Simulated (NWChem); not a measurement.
**CO2 (SMILES O=C=O) at HF/cc-pVTZ**

Aim: the vertical ionisation energy of CO2 at HF/cc-pVTZ, from 2 runs. 

Program for the calculation: NWChem 7.3.0.

**What was measured.**

NIST CCCBDB quotes, for the gas: vertical ionisation energy 13.78 eV.

The runs below are set against these values where they give the same quantity.

**1. The system as given**

CO2: 3 atoms, total charge 0, spin state singlet. SMILES: `O=C=O`. The shape is that of a PBE0-D4/def2-TZVP optimisation.

Bond lengths: O1–C2 1.157 Å, C2–O3 1.157 Å. Angles: O1–C2–O3 180.0°.

**2. Energy and gradient at HF/cc-pVTZ**

Contents of co2.xyz:

```xyz
3
CO2
O      0.371620    -1.091900     0.088230
C      0.000120     0.000050     0.000070
O     -0.371750     1.091850    -0.088290
```

Contents of co2.nw:

```
start co2
title "CO2"
memory stack 880 mb heap 220 mb global 1100 mb
charge 0
geometry units angstrom noautosym nocenter noautoz
load co2.xyz
end
basis spherical bse
* library cc-pVTZ
end
scf
thresh 1e-08
maxiter 80
end
task scf gradient
```

On the command line:

```
$ nwchem co2.nw > co2.out
```

The log of the run:

```text
[...]
  functions       =    90
[...]
  wavefunction    = RHF
[...]
         Total SCF energy =   -187.707911686153
      One-electron energy =   -372.889409821440
      Two-electron energy =    126.626782044700
 Nuclear repulsion energy =     58.554716090587
        Time for solution =     24.8s
[...]
                         RHF ENERGY GRADIENTS
    atom               coordinates                        gradient
                 x          y          z           x          y          z
   1 O       0.702260  -2.063392   0.166731    0.016075  -0.047356   0.003805
   2 C       0.000227   0.000094   0.000132    0.000076   0.000043   0.000042
   3 O      -0.702506   2.063297  -0.166844   -0.016151   0.047313  -0.003847
[...]
```

Wall time 37 s (1 thread of Intel Xeon Platinum 8259CL at 2.50GHz (Skylake/Cascade Lake), shared host); peak memory 0.12 GiB.

**3. The doublet cation: the energy at UHF/cc-pVTZ**

Contents of run.py:

```python
from ase import Atoms
from ase.calculators.nwchem import NWChem

system = Atoms(['O', 'C', 'O'], positions=[
    [0.371620, -1.091900, 0.088230],
    [0.000120, 0.000050, 0.000070],
    [-0.371750, 1.091850, -0.088290],
])

calc = NWChem(
    label='test',
    theory='scf',
    memory='2200 mb',
    basis='cc-pVTZ',
    basispar='spherical bse',
    charge=1,
    scf={'nopen': '1', 'uhf': None, 'thresh': '1e-08', 'maxiter': '80'},
    task='energy',
)
system.calc = calc

print(f"energy = {system.get_potential_energy():.6f} eV")
```

On the command line:

```
$ export ASE_NWCHEM_COMMAND="nwchem PREFIX.nwi > PREFIX.nwo"
$ python run.py
```

The log of the run:

```text
energy = -5095.392551 eV
```

The calculator wrote test.nwi:

```
title "test"

permanent_dir test

scratch_dir test

start test

geometry units angstrom nocenter noautosym noautoz
  O  3.7162000000000001e-01 -1.0919000000000001e+00 8.8230000000000003e-02
  C  1.2000000000000000e-04 5.0000000000000002e-05 6.9999999999999994e-05
  O  -3.7175000000000002e-01 1.0918500000000000e+00 -8.8289999999999993e-02
end

charge 1

memory 2200 mb

basis spherical bse noprint
   * library cc-pVTZ
end

scf
  nopen 1
  uhf
  thresh 1e-08
  maxiter 80
end

task scf energy
```

test.nwo:

```text
Northwest Computational Chemistry Package (NWChem) 7.3.0
             --------------------------------------------------------

           Job information
           ---------------

    nwchem branch   = 7.3.0
    use scalapack   = T
    input           = test.nwi
    prefix          = test.
    data base       = test/test.db
    status          = startup
    nproc           =        1

           Memory information
           ------------------

    heap     =     72089594 doubles =      550.0 Mbytes
    stack    =     72089599 doubles =      550.0 Mbytes
    global   =    144179200 doubles =     1100.0 Mbytes (distinct from heap & stack)
    total    =    288358393 doubles =     2200.0 Mbytes
    verify   = yes
    hardfail = no

           Directory information
           ---------------------

  0 permanent = test
  0 scratch   = test

[... 28 lines left out ...]
            Nuclear Dipole moment (a.u.)
[... 71 lines left out ...]
 1-e energy   =    -355.356309
[... 7 lines left out ...]
         Quadratically convergent UHF
[... 15 lines left out ...]
       Final UHF  results
[... 3 lines left out ...]
      One electron energy =   -364.447429770778
[... 1 line left out ...]
 Nuclear repulsion energy =     58.554716090587
[... 33 lines left out ...]
          Final beta eigenvalues
[... 212 lines left out ...]
                     UHF Final Beta Molecular Orbital Analysis
[... 218 lines left out ...]
   Mulliken analysis of the spin density
   -------------------------------------

    Atom       Charge   Shell Charges
 -----------   ------   -------------------------------------------------------
    1 O    8     0.79  -0.00  0.01  0.03 -0.01  0.26  0.41  0.10 -0.00 -0.00 -0.00
    2 C    6    -0.58   0.00 -0.01 -0.05 -0.01 -0.18 -0.31 -0.08  0.01  0.04  0.00
    3 O    8     0.79  -0.00  0.01  0.03 -0.01  0.26  0.41  0.10 -0.00 -0.00 -0.00

       Multipole analysis of the density wrt the origin
       ------------------------------------------------

     L   x y z        total         alpha         beta         nuclear
     -   - - -        -----         -----         ----         -------
     0   0 0 0      1.000000    -11.000000    -10.000000     22.000000

     1   1 0 0      0.000193      0.000605      0.000193     -0.000605
[... 8 lines of this table left out ...]
     2   0 0 2     -9.319603     -5.015282     -4.749409      0.445088

 Task  times  cpu:       51.0s     wall:       51.0s
 Total times  cpu:       51.1s     wall:       51.1s
```

Wall time 53 s (1 thread of Intel Xeon Platinum 8259CL at 2.50GHz (Skylake/Cascade Lake), shared host); peak memory 0.1 GiB.

**4. Summary of results**

At HF/cc-pVTZ:

| quantity | value |
| --- | --- |
| singlet CO2: total energy | -187.70791 Eh |
| singlet CO2: dipole moment | 0.00 D |
| singlet CO2: HOMO energy | -14.77 eV |
| singlet CO2: LUMO energy | 4.78 eV |
| singlet CO2: HOMO–LUMO gap | 19.55 eV |
| singlet CO2: largest force on an atom | 2.579 eV/Å |
| doublet cation: total energy | -187.25222 Eh |
| doublet cation: HOMO energy (highest over α and β) | -24.65 eV |
| doublet cation: LUMO energy (lowest over α and β) | -10.27 eV |
| doublet cation: ⟨S²⟩ | 0.951 |
| vertical ionisation energy (to the doublet cation) | 12.400 eV |

In words: The vertical ionisation energy comes to 12.40 eV (286 kcal/mol). The largest force (singlet CO2) is 2.58 eV/Å: the shape isn't a stationary point for this species at this level. The negative HOMO energy of the first species, 14.77 eV, lies 2.37 eV above that difference. The measured vertical value is 13.78 eV (NIST CCCBDB): this level is 1.38 eV (10 %) too low. ⟨S²⟩ (doublet cation) is 0.95 where a pure doublet has 0.75: the reference is spin-contaminated. Mulliken charges (doublet cation) run from +0.20 on O1 to +0.60 on C2; they depend strongly on the basis.
